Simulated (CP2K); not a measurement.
# SO (SMILES O=S) at UPBE/DZVP-MOLOPT-SR-GTH (core potential)

Aim: the energy change on altering one bond length of SO at UPBE/DZVP-MOLOPT-SR-GTH (core potential), from 2 runs. 

Program for the calculation: CP2K 2026.2.

6 further runs of the same task are left out: 3 that didn't finish, 3 set aside as unsound or not needed.

**Experimental background.**

Sulphur monoxide is a diatomic radical with a X ³Σ⁻ ground state. The ground-state values below come from millimetre-wave to terahertz rotational spectroscopy of the gas at room temperature, the radical being made in a DC discharge [1]. Their uncertainties are one standard deviation.

The rotational constant B of the ground vibrational level is 21523.55568 ± 0.00026 MHz for ³²S¹⁶O, 21102.73094 ± 0.00043 MHz for ³⁴S¹⁶O, 20677.80826 ± 0.00076 MHz for ³²S¹⁷O and 19929.27860 ± 0.00042 MHz for ³²S¹⁸O [1]. Zero-point vibration places B for the main species roughly 0.4% below the equilibrium constant, a difference far larger than the experimental error.

The electron spin-spin constant λ, equal to half the zero-field splitting parameter D, is 158254.386 ± 0.008 MHz (about 5.3 cm⁻¹) in ³²S¹⁶O and 158236.11 ± 0.04 MHz in ³²S¹⁸O [1]. For ¹⁷O in ³²S¹⁷O, the hyperfine structure gives a Fermi contact constant b_F of −39.784 ± 0.017 MHz, a dipolar constant c of 95.359 ± 0.030 MHz and a quadrupole coupling eQq of −3.737 ± 0.078 MHz [1].

Excited states of ³²S¹⁶O were measured by Fourier-transform ultraviolet absorption in a microwave discharge seeded with SO₂ [2]. The term energies of single vibrational levels, counted from the minimum of the ground-state potential, are 39491.262 ± 0.027 cm⁻¹ for A ³Π (v=2), 44954.26 ± 0.16 cm⁻¹ for B ³Σ⁻ (v=5) and 45420.583 ± 0.079 cm⁻¹ for C ³Π (v=1) [2]. They are therefore neither equilibrium term energies nor transition energies from the lowest level. The rotational constants of the same levels are 0.56824 ± 0.00010, 0.4738 ± 0.0005 and 0.56302 ± 0.00024 cm⁻¹ respectively [2].

The spin-orbit constant is 155.416 ± 0.016 cm⁻¹ in A (v=2) and −181.858 ± 0.092 cm⁻¹ in C (v=1), while λ is 3.051 ± 0.012 cm⁻¹ in B (v=8) [2]. The constants given for the B and C levels are deperturbed: the effect of interactions between levels has been removed through a model [2].

Morse potentials give equilibrium bond lengths of 1.77526 ± 0.00005 Å for the B state, valid up to v=14, and 1.65708 ± 0.00006 Å for the C state, valid up to v=4 [2]. Both lengths depend on the assumed form of the curve.

A further absorption band has been tentatively assigned to a ¹Π upper state. Under that assumption the state has an equilibrium term energy of 55397 ± 5 cm⁻¹, a harmonic wavenumber of 1321 ± 5 cm⁻¹ and an equilibrium rotational constant of 0.766 ± 0.010 cm⁻¹ [2]. These three constants stand or fall with the assignment.

Sources

[1] "Rare isotopic species of sulphur monoxide: the rotational spectrum in the THz region" (2015, arXiv:1509.06566)
[2] "Ultraviolet photoabsorption in the $B\,{}^3{\Sigma}^- - X\,{}^3{\Sigma}^-$ and $C\,{}^3{\Pi} - X\,{}^3{\Sigma}^-$ band systems of SO sulphur isotopologues" (2023, arXiv:2301.05230)

This is context; the session makes no direct comparison.

**1. The system as given**

SO has 2 atoms, charge 0, and is taken as a triplet. As SMILES, `O=S`. Geometry: the measured bond length.

Bond lengths: O1–S2 1.481 Å.

**2. The energy at UPBE/DZVP-MOLOPT-SR-GTH (core potential)**

Contents of job.inp:

```
&GLOBAL
   PROJECT_NAME job
   RUN_TYPE ENERGY
   PRINT_LEVEL MEDIUM
&END GLOBAL

&FORCE_EVAL
   METHOD QUICKSTEP
   &DFT
      BASIS_SET_FILE_NAME BASIS_MOLOPT
      POTENTIAL_FILE_NAME GTH_POTENTIALS
      MULTIPLICITY 3
      UKS T
      &QS
         METHOD GPW
         EPS_DEFAULT 1.0E-10
      &END QS
      &MGRID
         CUTOFF 400
         REL_CUTOFF 50
         NGRIDS 4
      &END MGRID
      &POISSON
         PERIODIC NONE
         POISSON_SOLVER MULTIPOLE
      &END POISSON
      ! SCF settings
      &SCF
         SCF_GUESS ATOMIC
         EPS_SCF 1.0E-06
         MAX_SCF 150
         ADDED_MOS 10
         &DIAGONALIZATION
            ALGORITHM STANDARD
         &END DIAGONALIZATION
         &MIXING
            METHOD DIRECT_P_MIXING
            ALPHA 0.4
         &END MIXING
      &END SCF
      ! functional
      &XC
         &XC_FUNCTIONAL PBE
         &END XC_FUNCTIONAL
      &END XC
      &PRINT
         &MOMENTS
            PERIODIC F
            REFERENCE COM
            MAX_MOMENT 1
         &END MOMENTS
         &MO ON
            ENERGIES T
            OCCUPATION_NUMBERS T
            NDIGITS 6
            &EACH
               QS_SCF 0
            &END EACH
            ADD_LAST NUMERIC
         &END MO
         &HIRSHFELD OFF
         &END HIRSHFELD
      &END PRINT
   &END DFT
   &SUBSYS
      &CELL
         ABC 7 7 8.5
         PERIODIC NONE
      &END CELL
      &COORD
         O      3.500000     3.500000     3.509456
         S      3.500000     3.500000     4.990544
      &END COORD
      &KIND O
         BASIS_SET DZVP-MOLOPT-SR-GTH-q6
         POTENTIAL GTH-PBE-q6
      &END KIND
      &KIND S
         BASIS_SET DZVP-MOLOPT-SR-GTH-q6
         POTENTIAL GTH-PBE-q6
      &END KIND
   &END SUBSYS
&END FORCE_EVAL
```

Started as:

```sh
$ OMP_NUM_THREADS=1 cp2k.psmp -i job.inp > job.out 2>&1
```

The log of the run:

```text
CP2K| version string:                                       CP2K version 2026.2
[...]
 GLOBAL| Method name                                                        CP2K
[...]
 GLOBAL| Run type                                                         ENERGY
[...]
 DFT| Spin unrestricted (spin-polarized) Kohn-Sham calculation               UKS
 DFT| Multiplicity                                                             3
[...]
 DFT| Charge                                                                   0
[...]
 FUNCTIONAL| PBE:
 QS| Method:                                                                 GPW
[...]
 QS| Density cutoff [a.u.]:                                                200.0
[...]
 QS| Relative density cutoff [a.u.]:                                        25.0
[...]
                             - Atoms:                                          2
[...]
                             - Spherical basis functions:                     26
[...]
 Number of electrons:                                                          7
[...]
     1 P_Mix/Diag. 0.40E+00    0.8     0.35746872       -26.1935443185 -2.62E+01
[...]
    15 DIIS/Diag.  0.54E-06    0.9     0.00000048       -26.1668808396 -1.76E-11
  *** SCF run converged in    15 steps ***
[...]
  Overlap energy of the core charge distribution:               0.00000010894961
  Self energy of the core charge distribution:                -65.70576065961700
  Core Hamiltonian energy:                                     17.24572517112838
  Hartree energy:                                              27.99241226082613
  Exchange-correlation energy:                                 -5.69925772085243
  Total energy:                                               -26.16688083956532
[...]
  Ideal and single determinant S**2 :                    2.000000       2.004516
[...]
                     Mulliken Population Analysis
 #  Atom  Element  Kind  Atomic population (alpha,beta) Net charge  Spin moment
       1     O        1         3.479608     2.785867    -0.265475     0.693741
       2     S        2         3.520392     2.214133     0.265475     1.306259
 # Total charge and spin        7.000000     5.000000    -0.000000     2.000000
[...]
  Dipole moment [Debye]
    X=  0.5477019E-11 Y=  0.5471459E-11 Z=  0.1627175E+01  Total=      1.6271748
 ENERGY| Total FORCE_EVAL ( QS ) energy [hartree]            -26.166880839565319
[...]
```

Wall time 14 s (1 thread of Arm Neoverse V1, shared host); peak memory 0.54 GiB.

**3. The distorted shape at the same level**

Contents of molecule.xyz:

```xyz
2

O      0.000000     0.000000    -1.184913
S      0.000000     0.000000     1.481087
```

Contents of calc.inp:

```
&FORCE_EVAL
 METHOD QUICKSTEP
 &DFT
  BASIS_SET_FILE_NAME BASIS_MOLOPT
  POTENTIAL_FILE_NAME GTH_POTENTIALS
  MULTIPLICITY 3
  UKS T
  &QS
   METHOD GPW
   EPS_DEFAULT 1.0E-10
  &END QS
  &MGRID
   CUTOFF 400
   REL_CUTOFF 50
   NGRIDS 4
  &END MGRID
  &POISSON
   PERIODIC NONE
   POISSON_SOLVER MULTIPOLE
  &END POISSON
  &SCF
   SCF_GUESS ATOMIC
   EPS_SCF 1.0E-06
   MAX_SCF 30
   &OT
    MINIMIZER DIIS
    PRECONDITIONER FULL_ALL
   &END OT
   &OUTER_SCF
    EPS_SCF 1.0E-06
    MAX_SCF 10
   &END OUTER_SCF
  &END SCF
  &XC
   &XC_FUNCTIONAL PBE
   &END XC_FUNCTIONAL
  &END XC
  &PRINT
   &MOMENTS
    PERIODIC F
    REFERENCE COM
    MAX_MOMENT 1
   &END MOMENTS
   &MO_CUBES
    NLUMO 1
    NHOMO -1
    WRITE_CUBE F
   &END MO_CUBES
   &HIRSHFELD OFF
   &END HIRSHFELD
  &END PRINT
 &END DFT
 &SUBSYS
  &CELL
   ABC 7 7 9.7
   PERIODIC NONE
  &END CELL
  &TOPOLOGY
   COORD_FILE_NAME molecule.xyz
   COORD_FILE_FORMAT XYZ
   &CENTER_COORDINATES
   &END CENTER_COORDINATES
  &END TOPOLOGY
  &KIND O
   BASIS_SET DZVP-MOLOPT-SR-GTH-q6
   POTENTIAL GTH-PBE-q6
  &END KIND
  &KIND S
   BASIS_SET DZVP-MOLOPT-SR-GTH-q6
   POTENTIAL GTH-PBE-q6
  &END KIND
 &END SUBSYS
&END FORCE_EVAL
&GLOBAL
 PROJECT calc
 RUN_TYPE ENERGY
 PRINT_LEVEL MEDIUM
&END GLOBAL
```

Started as:

```sh
$ OMP_NUM_THREADS=1 cp2k.psmp -i calc.inp -o calc.out
```

The log of the run:

```text
CP2K| version string:                                       CP2K version 2026.2
[...]
 GLOBAL| Method name                                                        CP2K
[...]
 GLOBAL| Run type                                                         ENERGY
[...]
 DFT| Spin unrestricted (spin-polarized) Kohn-Sham calculation               UKS
 DFT| Multiplicity                                                             3
[...]
 DFT| Charge                                                                   0
[...]
 FUNCTIONAL| PBE:
 QS| Method:                                                                 GPW
[...]
 QS| Density cutoff [a.u.]:                                                200.0
[...]
 QS| Relative density cutoff [a.u.]:                                        25.0
[...]
                             - Atoms:                                          2
[...]
                             - Spherical basis functions:                     26
[...]
 Number of electrons:                                                          7
[...]
     1 OT DIIS     0.15E+00    0.9     0.12291516       -25.4679503476 -2.55E+01
[...]
    29 OT DIIS     0.15E+00    1.0     0.00000095       -25.9698489361 -5.54E-09
  *** SCF run converged in    29 steps ***
[...]
  Overlap energy of the core charge distribution:               0.00000000000000
  Self energy of the core charge distribution:                -65.70576065961700
  Core Hamiltonian energy:                                     16.70404987751295
  Hartree energy:                                              28.51268807891821
  Exchange-correlation energy:                                 -5.48082623296298
  Total energy:                                               -25.96984893614881
[...]
                     Mulliken Population Analysis
 #  Atom  Element  Kind  Atomic population (alpha,beta) Net charge  Spin moment
       1     O        1         3.922926     2.199945    -0.122871     1.722980
       2     S        2         3.077074     2.800055     0.122871     0.277020
 # Total charge and spin        7.000000     5.000000    -0.000000     2.000000
[...]
  Dipole moment [Debye]
    X=  0.6602159E-04 Y= -0.1410702E-01 Z=  0.1453561E+01  Total=      1.4536293
[...]
 HOMO - LUMO gap [eV] :    0.622812
 ENERGY| Total FORCE_EVAL ( QS ) energy [hartree]            -25.969848936148814
[...]
```

It took 2 min on 1 thread of Arm Neoverse V1, shared host; peak memory 0.58 GiB.

**4. Outcome**

Level: UPBE/DZVP-MOLOPT-SR-GTH (core potential).

```
                                                         quantity         value
                                        first shape: total energy  -26.16688 Eh
                                       first shape: dipole moment        1.63 D
                  first shape: HOMO energy (highest over α and β)      -5.76 eV
                   first shape: LUMO energy (lowest over α and β)      -3.97 eV
                                                first shape: ⟨S²⟩         2.005
                                    distorted shape: total energy  -25.96985 Eh
                                   distorted shape: dipole moment        1.45 D
              distorted shape: HOMO energy (highest over α and β)      -6.77 eV
               distorted shape: LUMO energy (lowest over α and β)      -6.15 eV
                                            distorted shape: ⟨S²⟩         2.730
energy change with the O1–S2 bond stretched from 1.481 to 2.666 Å      5.362 eV
```

In words: With the O1–S2 bond stretched from 1.481 to 2.666 Å the energy rises by 5.36 eV (517 kJ/mol). The first shape isn't relaxed at this level, so the change isn't measured from a minimum. ⟨S²⟩ (distorted shape) is 2.73 where a pure triplet has 2.00: the reference is spin-contaminated.
